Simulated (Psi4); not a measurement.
**C2H3FO (SMILES CC(=O)F) at M06-L/aug-cc-pVDZ**

What is the energy change on altering one bond length of C2H3FO at M06-L/aug-cc-pVDZ? 

The calculation is run with Psi4 1.11.

1 further run of the same task is left out (set aside as unsound or not needed).

**What was measured.**

NIST CCCBDB quotes, for the gas: dipole moment 2.96 D.

How close the calculation comes is told below.

### Step 1. The structure to begin with

The species is C2H3FO (7 atoms), meant as a singlet with charge 0. As SMILES, `CC(=O)F`. Geometry: relaxed at PBE0-D4/def2-TZVP.

Bond lengths: C1–C2 1.488 Å, C2–O3 1.179 Å, C2–F4 1.351 Å, C1–H5 1.087 Å, C1–H6 1.092 Å, C1–H7 1.092 Å. Angles: C1–C2–O3 129.2°, C1–C2–F4 110.5°, O3–C2–F4 120.2°, C2–C1–H5 109.9°, C2–C1–H6 109.4°, C2–C1–H7 109.4°, H5–C1–H6 110.4°, H5–C1–H7 110.4°, H6–C1–H7 107.3°.

### Step 2. Energy and forces at M06-L/aug-cc-pVDZ

job.inp

```
memory 1600 MB

molecule {
  C      0.485310     0.015050     0.443640
  C     -0.694890    -0.034350    -0.460580
  O     -1.835410    -0.165690    -0.191770
  F     -0.310690     0.097630    -1.749400
  H      0.165320    -0.091900     1.476660
  H      1.180650    -0.783140     0.176830
  H      1.009710     0.962410     0.304610
  symmetry c1
}

set puream true
set e_convergence 1e-09
set d_convergence 1e-08
set scf_type pk
set dft_radial_points 99
set dft_spherical_points 590

energy_value = gradient('m06-l/aug-cc-pVDZ')
```

Run with:

```sh
$ psi4 -n 1 job.inp job.out
```

job.out:

```text
[...]
  Running in c1 symmetry.
[...]
  Nuclear repulsion =  119.233300920272825
[...]
  Multiplicity = 1
[...]
  Nalpha       = 16
  Nbeta        = 16
[...]
    Number of basis functions: 119
[...]
   @RKS iter   1:  -252.79420048195192   -2.67118e-01   6.85984e-03 ADIIS/DIIS
[...]
   @RKS iter  12:  -253.09983824854723   -9.32232e-12   4.75432e-09 DIIS
[...]
    Orbital Energies [Eh]
    ---------------------
    Doubly Occupied:
       1A    -24.544994     2A    -19.001033     3A    -10.226538
       4A    -10.092757     5A     -1.233559     6A     -1.055058
       7A     -0.746892     8A     -0.581583     9A     -0.486578
      10A     -0.473197    11A     -0.460649    12A     -0.400349
      13A     -0.395582    14A     -0.359802    15A     -0.346529
      16A     -0.279610
[...]
  @RKS Final Energy:  -253.09983824854723
   => Energetics <=
    Nuclear Repulsion Energy =            119.2333009202728249
    One-Electron Energy =                -583.2055247766087405
    Two-Electron Energy =                 241.8806127366527505
    DFT Exchange-Correlation Energy =     -31.0082271288640676
    Empirical Dispersion Energy =           0.0000000000000000
    VV10 Nonlocal Energy =                  0.0000000000000000
    Total Energy =                       -253.0998382485472291
[...]
 Multipole Moments:
 ------------------------------------------------------------------------------------
     Multipole            Electronic (a.u.)      Nuclear  (a.u.)        Total (a.u.)
 ------------------------------------------------------------------------------------
 L = 1.  Multiply by 2.5417464519 to convert [e a0] to [Debye]
 Dipole X            :         -2.5433774            3.5622939            1.0189165
 Dipole Y            :          0.0443028            0.0173810            0.0616838
 Dipole Z            :         -4.0082170            4.5284685            0.5202515
 Magnitude           :                                                    1.1457126
[...]
  -Total Gradient:
     Atom            X                  Y                   Z
    ------   -----------------  -----------------  -----------------
       1        0.003415921102     0.000100846959     0.003151619120
       2       -0.015628224436    -0.000841574782    -0.009513179598
       3        0.020370262694     0.002342134326    -0.004713323259
       4       -0.004559514705    -0.001447111418     0.013694833638
       5        0.000556718828     0.000287014252    -0.003167133311
       6       -0.002261799213     0.001755061559     0.000443940486
       7       -0.001869216908    -0.002197841795     0.000155263844
[...]
```

Run time: 2 min. Hardware: 1 thread of AMD EPYC 7R43 (Zen 3), shared host; peak memory 0.74 GiB.

### Step 3. The distorted shape: the energy at M06-L/aug-cc-pVDZ

c2h3fo.in

```
memory 1600 mb

molecule {
  0 1
  C
  C 1 r2
  O 2 r3 1 a3
  F 2 r4 3 a4 1 d4
  H 1 r5 2 a5 3 d5
  H 1 r6 5 a6 2 d6
  H 1 r7 5 a7 6 d7

  r2 = 1.487591
  r3 = 1.179108
  a3 = 129.23661
  r4 = 1.351327
  a4 = 120.21988
  d4 = -179.99686
  r5 = 1.086721
  a5 = 109.93339
  d5 = 0.00208
  r6 = 1.4192
  a6 = 110.35991
  d6 = -120.7854
  r7 = 1.091703
  a7 = 110.35909
  d7 = -118.42866
  symmetry c1
}

set globals {
  basis                aug-cc-pVDZ
  puream               true
  e_convergence        1e-09
  d_convergence        1e-08
  scf_type             pk
  dft_radial_points    99
  dft_spherical_points 590
}

energy("m06-l")
```

Run with:

```sh
$ psi4 c2h3fo.in c2h3fo.out -n 1
```

c2h3fo.out:

```text
[...]
  Running in c1 symmetry.
[...]
  Nuclear repulsion =  118.113732887502891
[...]
  Multiplicity = 1
[...]
  Nalpha       = 16
  Nbeta        = 16
[...]
    Number of basis functions: 119
[...]
   @RKS iter   1:  -252.73270194977522   -2.79806e-01   6.94902e-03 DIIS/ADIIS
[...]
   @RKS iter  13:  -253.06279548682522   -2.78533e-12   3.38741e-09 DIIS
[...]
    Orbital Energies [Eh]
    ---------------------
    Doubly Occupied:
       1A    -24.544628     2A    -19.003290     3A    -10.228411
       4A    -10.118289     5A     -1.233304     6A     -1.056991
       7A     -0.736943     8A     -0.579248     9A     -0.483078
      10A     -0.467501    11A     -0.461587    12A     -0.400490
      13A     -0.369106    14A     -0.359907    15A     -0.342342
      16A     -0.280951
[...]
  @RKS Final Energy:  -253.06279548682522
   => Energetics <=
    Nuclear Repulsion Energy =            118.1137328875028913
    One-Electron Energy =                -580.9935143430764128
    Two-Electron Energy =                 240.7295622440265674
    DFT Exchange-Correlation Energy =     -30.9125762752783011
    Empirical Dispersion Energy =           0.0000000000000000
    VV10 Nonlocal Energy =                  0.0000000000000000
    Total Energy =                       -253.0627954868252232
[...]
 Multipole Moments:
 ------------------------------------------------------------------------------------
     Multipole            Electronic (a.u.)      Nuclear  (a.u.)        Total (a.u.)
 ------------------------------------------------------------------------------------
 L = 1.  Multiply by 2.5417464519 to convert [e a0] to [Debye]
 Dipole X            :          0.2660669           -0.2393366            0.0267302
 Dipole Y            :          1.4810974           -1.2922794            0.1888180
 Dipole Z            :          4.5768160           -5.6781308           -1.1013148
 Magnitude           :                                                    1.1177035
[...]
```

It took 98 s on 1 thread of AMD EPYC 7R43 (Zen 3), shared host; peak memory 0.75 GiB.

### Step 4. Outcome

At M06-L/aug-cc-pVDZ:

| quantity | value |
| --- | --- |
| first shape: total energy | -253.09984 Eh |
| first shape: dipole moment | 2.91 D |
| first shape: HOMO energy | -7.61 eV |
| first shape: LUMO energy | -1.27 eV |
| first shape: HOMO–LUMO gap | 6.34 eV |
| first shape: largest force on an atom | 1.082 eV/Å |
| distorted shape: total energy | -253.06280 Eh |
| distorted shape: dipole moment | 2.84 D |
| distorted shape: HOMO energy | -7.65 eV |
| distorted shape: LUMO energy | -1.76 eV |
| distorted shape: HOMO–LUMO gap | 5.88 eV |
| energy change with the C1–H6 bond stretched from 1.092 to 1.419 Å | 1.008 eV |

In words: With the C1–H6 bond stretched from 1.092 to 1.419 Å the energy rises by 1.01 eV (23 kcal/mol). The first shape isn't relaxed at this level, so the change isn't measured from a minimum. The largest force (first shape) is 1.08 eV/Å: the shape isn't a stationary point for this species at this level. Experiment gives 2.96 D for the dipole moment (NIST CCCBDB), so the computed value is 0.05 D (1.6 %) too low.
